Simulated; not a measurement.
According to r²SCAN (plane waves, PAW), YSi2 in the hexagonal phase (P6/mmm; Y on 1a, Si on 2d) relaxes to a = 4.070 Å, c = 4.001 Å. Against the elements it lies at -0.56 eV/atom, with no fitted shifts.

Electronic character: metallic (no gap). Gap from r²SCAN with spin–orbit coupling: none (metallic).

The bulk modulus is 88.8 GPa. Bader charges are Y +1.63, Si -0.82 e.

Measured, for comparison: ΔH_f (eV/atom) -0.64 [room temperature; 298 K; as given in Amanda Wang, Ryan Kingsbury, Matthew McDermott et al., Scientific Reports (2021), doi:10.1038/s41598-021-94550-5] against -0.56. The calculation is for a static lattice.

Its axis ratio c/a = 0.98 departs by over 6 % from that of the usual cell of this phase: another minimum, or an error of the functional. The r²SCAN relaxation kept the symmetry of its start; whether a distortion lowers the energy is not shown. No spin polarisation was allowed. The references are the lowest solids computed at this level, not always the standard phases. Spin–orbit coupling is left out wherever it is not named.

Potentials: the later of the program's two PAW sets.
